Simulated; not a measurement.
**Computed properties of Cu**

Cu:
```
CELL_PARAMETERS angstrom
      0.00000     1.75898     1.75898
      1.75898     0.00000     1.75898
      1.75898     1.75898     0.00000
ATOMIC_POSITIONS crystal
  Cu 0.00000 0.00000 0.00000
```

Space group Fm-3m (No. 225), fcc (Cu type); conventional cell a = b = c = 3.5180 Å, α = β = γ = 90.00°.

Method: DFT-LDA with PAW potentials. Structure relaxed to zero pressure with the same functional. Other levels are named where they apply.

Cell and energy:

```yaml
volume_per_atom: 10.88 Å³
density: 9.69 g/cm³
```

Electronic structure:

```yaml
electronic_character: metallic (no gap)
Density of states at the Fermi level: 0.29 states/eV per atom (mean over ±0.08 eV)
```

Mechanics:

```yaml
Bulk modulus (Birch–Murnaghan fit): 188 GPa
Pressure derivative B′: 5.0
Elastic constants (relaxed ions, GPa): C11 = 232, C12 = 166, C44 = 98.9
mechanical_stability: stable (all eigenvalues of C positive)
hill_bulk_and_shear_moduli: 188 and 63.9 GPa
Young's modulus: 172 GPa
Poisson's ratio: 0.35
debye_temperature_from_the_elastic_constants: 388 K
```

Measured values beside these (the calculation is for a static lattice, so differences also hold thermal and zero-point effects unless the basis says static lattice):

| quantity | measured | LDA | basis and source |
|---|---|---|---|
| a (Å) | 3.595 | 3.518 | static lattice; 0 K; as given in Gábor I. Csonka, John P. Perdew, Adrienn Ruzsinszky et al., Physical Review B (2009), arXiv:0903.4037 |
| B₀ (GPa) | 144 | 188 | static lattice; 0 K; 0 K value with the zero-point phonon effect removed; as given in Daniel Mejia-Rodriguez, S. B. Trickey, Physical review. B. (2018), arXiv:1807.09216 |
| C11 (GPa) | 176 | 232 | 0 K or low temperature; 0 K; extrapolated to 0 K; zero-point effects included; as given in Cristiano Malica, Andrea Dal Corso, Journal of Physics Condensed Matter (2021), arXiv:2109.00459 |
| C12 (GPa) | 125 | 166 | 0 K or low temperature; 0 K; extrapolated to 0 K; zero-point effects included; as given in Cristiano Malica, Andrea Dal Corso, Journal of Physics Condensed Matter (2021), arXiv:2109.00459 |
| C44 (GPa) | 81.8 | 98.9 | 0 K or low temperature; 0 K; extrapolated to 0 K; zero-point effects included; as given in Cristiano Malica, Andrea Dal Corso, Journal of Physics Condensed Matter (2021), arXiv:2109.00459 |

The LDA relaxation kept the symmetry of its start. No spin polarisation was allowed. As this level gives no gap, shear constants depend on the k-mesh and smearing (Fermi–Dirac, 0.1 eV here).

Potentials: the earlier of the program's two PAW sets. The files were generated under PBE; for other functionals the program regenerates the frozen cores, and for LDA and PBEsol the local potential too.
